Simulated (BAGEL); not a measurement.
**H2S (hydrogen sulfide) at HF/6-31G(d) (density fitting with qzvpp-jkfit, spherical functions)**

Aim: the vertical singlet–triplet gap of H2S (hydrogen sulfide) at HF/6-31G* (density fitting with qzvpp-jkfit, spherical functions), from 2 runs. 

The calculation is run with BAGEL 1.2.2.

13 further runs of the same task are left out: 13 set aside as unsound or not needed.

**Measured values to compare with.**

NIST CCCBDB quotes, for the gas: dipole moment 0.97 D.

How close the calculation comes is told below.

## (1) The molecule

The species is H2S (3 atoms), meant as a singlet with charge 0. SMILES: `S`. The shape is that of a PBE0-D4/def2-TZVP optimisation.

Bond lengths: S1–H2 1.341 Å, S1–H3 1.341 Å. Angles: H2–S1–H3 92.3°.

## (2) A single-point energy at HF/6-31G(d) (density fitting with qzvpp-jkfit, spherical functions)

The input, hf.json:

```json
{ "bagel": [

{
  "title": "molecule",
  "basis": "6-31gs.json",
  "df_basis": "qzvpp-jkfit",
  "angstrom": true,
  "geometry": [
    { "atom": "S", "xyz": [       0.495500,      -0.280600,       0.243900 ] },
    { "atom": "H", "xyz": [       0.097900,       0.997700,       0.162400 ] },
    { "atom": "H", "xyz": [      -0.593400,      -0.717100,      -0.406300 ] }
  ]
},

{
  "title": "hf",
  "charge": 0
},

{
  "title": "print",
  "file": "orbitals.molden",
  "orbitals": true
}

]}
```

The basis set 6-31G* is read from a file made from the Basis Set Exchange's data (not shown).

Started as:

```bash
$ BAGEL_NUM_THREADS=1 BAGEL hf.json > hf.out
```

Standard output:

```text
* using 1 threads per process

  ===============================================================
  ===============================================================

  *** Geometry ***

  { "atom" : "S", "xyz" : [      0.936359,     -0.530257,      0.460904 ] },
  { "atom" : "H", "xyz" : [      0.185004,      1.885380,      0.306892 ] },
  { "atom" : "H", "xyz" : [     -1.121363,     -1.355123,     -0.767796 ] },

  Number of auxiliary basis functions:      164

  Since a DF basis is specified, we compute 2- and 3-index integrals:
    o Being stored without compression. Storage requirement is 0.001 GB

  Number of basis functions:       22
  Number of electrons      :       18

    * METHOD: MOLECULE                             0.03

  *** RHF ***

  === Nuclear Repulsion ===
    12.8990794789

      * DIIS with orbital gradients will be used.

  === RHF iteration (6-31gs.json) ===
      0       -398.64228535          0.01925301           0.00
      1       -398.66366918          0.00463028           0.00
      2       -398.66522172          0.00139193           0.00
      3       -398.66538010          0.00020601           0.00
      4       -398.66538369          0.00003894           0.00
      5       -398.66538389          0.00000796           0.00
      6       -398.66538389          0.00000153           0.00
      7       -398.66538389          0.00000018           0.00
      8       -398.66538389          0.00000004           0.00
      9       -398.66538389          0.00000001           0.00
    * SCF iteration converged.

    * Permanent dipole moment:
           (    0.436472,    -0.247207,     0.214841) a.u.

    * METHOD: HF                                   0.05

    * METHOD: PRINT                                0.00

  ===============================================================
```

Wall time 0.34 s (1 thread of Intel Xeon Platinum 8259CL at 2.50GHz (Skylake/Cascade Lake), shared host).

## (3) The triplet, same level

The input, job.json:

```json
{ "bagel" : [

{
  "title" : "molecule",
  "basis" : "6-31gs.json",
  "df_basis" : "qzvpp-jkfit",
  "angstrom" : "true",
  "geometry" : [
    { "atom" : "S", "xyz" : [       0.495500,      -0.280600,       0.243900 ] },
    { "atom" : "H", "xyz" : [       0.097900,       0.997700,       0.162400 ] },
    { "atom" : "H", "xyz" : [      -0.593400,      -0.717100,      -0.406300 ] }
  ]
},

{
  "title" : "uhf",
  "nopen" : 2
},

{
  "title" : "print",
  "file" : "orbitals.molden",
  "orbitals" : "true"
}

]}
```

The basis set 6-31G* is read from a file made from the Basis Set Exchange's data (not shown).

Started as:

```bash
$ BAGEL_NUM_THREADS=1 BAGEL job.json > job.out
```

Standard output:

```text
* using 1 threads per process

  ===============================================================
  ===============================================================

  *** Geometry ***

  { "atom" : "S", "xyz" : [      0.936359,     -0.530257,      0.460904 ] },
  { "atom" : "H", "xyz" : [      0.185004,      1.885380,      0.306892 ] },
  { "atom" : "H", "xyz" : [     -1.121363,     -1.355123,     -0.767796 ] },

  Number of auxiliary basis functions:      164

  Since a DF basis is specified, we compute 2- and 3-index integrals:
    o Being stored without compression. Storage requirement is 0.001 GB

  Number of basis functions:       22
  Number of electrons      :       18

    * METHOD: MOLECULE                             0.03

  *** Open-shell HF ***

  === Nuclear Repulsion ===
    12.8990794789

      * DIIS with orbital gradients will be used.

  === UHF iteration (6-31gs.json) ===
      0       -398.44120668          0.02849483           0.00
      1       -398.46141154          0.00615165           0.01
      2       -398.46332367          0.00184866           0.00
      3       -398.46368744          0.00050359           0.01
      4       -398.46374104          0.00009005           0.01
      5       -398.46374705          0.00002760           0.00
      6       -398.46374817          0.00001685           0.00
      7       -398.46374855          0.00000536           0.01
      8       -398.46374858          0.00000107           0.01
      9       -398.46374858          0.00000038           0.01
     10       -398.46374858          0.00000023           0.01
     11       -398.46374858          0.00000019           0.01
     12       -398.46374858          0.00000016           0.00
     13       -398.46374858          0.00000006           0.00
     14       -398.46374858          0.00000002           0.00
     15       -398.46374858          0.00000001           0.00
    * SCF iteration converged.

    * S^2 (UHF) is 2.0168

    * Permanent dipole moment:
           (    0.241672,    -0.137477,     0.118891) a.u.

    * METHOD: UHF                                  0.14

    * METHOD: PRINT                                0.00

  ===============================================================
```

Wall time 0.44 s (1 thread of Intel Xeon Platinum 8259CL at 2.50GHz (Skylake/Cascade Lake), shared host).

## (4) Summary of results

Level: HF/6-31G* (density fitting with qzvpp-jkfit, spherical functions).

| quantity | value |
| --- | --- |
| singlet: total energy | -398.66538 Eh |
| singlet: dipole moment | 1.39 D |
| singlet: HOMO energy | -10.45 eV |
| singlet: LUMO energy | 4.54 eV |
| singlet: HOMO–LUMO gap | 14.99 eV |
| triplet: total energy | -398.46375 Eh |
| triplet: dipole moment | 0.77 D |
| triplet: ⟨S²⟩ | 2.017 |
| vertical energy of the triplet above the singlet | 5.487 eV |

At this shape the triplet lies 5.49 eV (529 kJ/mol) above the singlet. At HF/6-31G*: The measured dipole moment is 0.97 D (NIST CCCBDB); the computed value is 0.42 D (43 %) too high.
